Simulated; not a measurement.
Relaxed-ion elastic tensor of InSb (zinc blende, F-43m) in GPa (Voigt order), r²SCAN (plane waves, PAW); density 5.58 g/cm³, 35.22 Å³ per atom.

```
63.7  33.5  33.5   0.0   0.0   0.0
33.5  63.7  33.5   0.0   0.0   0.0
33.5  33.5  63.7   0.0   0.0   0.0
 0.0   0.0   0.0  29.6   0.0   0.0
 0.0   0.0   0.0   0.0  29.6   0.0
 0.0   0.0   0.0   0.0   0.0  29.6
```

Is the crystal mechanically stable?

Yes: the smallest eigenvalue of C is 29.6 GPa.

Work out the Voigt, Reuss and Hill averages.

K_V = 43.6, K_R = 43.6, K_H = 43.6; G_V = 23.8, G_R = 21.4, G_H = 22.6 GPa.

Give Young's modulus, Poisson's ratio, Pugh's ratio and the universal anisotropy index.

E = 9KG/(3K + G) = 57.8 GPa; ν = 0.28; K/G = 1.93 (ductile by the Pugh limit of 1.75); A_U = 5G_V/G_R + K_V/K_R − 6 = 0.56.

Estimate the sound speeds and the Debye temperature.

v_l = √((K + 4G/3)/ρ) = 3640 m/s, v_t = √(G/ρ) = 2010 m/s, mean 2240 m/s; Θ = (h/k)(3n/4πV)^(1/3) v_m = 204 K.

Give the Zener ratio and Young's modulus along [100], [110] and [111].

A = 2C44/(C11 − C12) = 1.96; 1/E = S11 − 2(S11 − S12 − S44/2)Γ with Γ = 0, 1/4, 1/3 gives 40.7, 60.6, 72.4 GPa.

Solve the Christoffel equation for the three sound speeds along [100], [110], [111].

Eigenvalues of C_ijkl n_j n_l equal ρv². In km/s, slowest first: [100] 2.30, 2.30, 3.38; [110] 1.65, 2.30, 3.74; [111] 1.89, 1.89, 3.86.

Symmetry was held in the r²SCAN relaxation; of distortions, only those at the zone centre were tested. The measured gap is 0.26 eV (E0, Γ; static lattice; as given in arXiv:2302.06325), which this level misses. As this level gives no gap, shear constants depend on the k-mesh and smearing (Fermi–Dirac, 0.1 eV here). Scalar-relativistic: spin–orbit coupling is off unless named, which matters more the heavier the elements.

Potentials: the later of the program's two PAW sets.
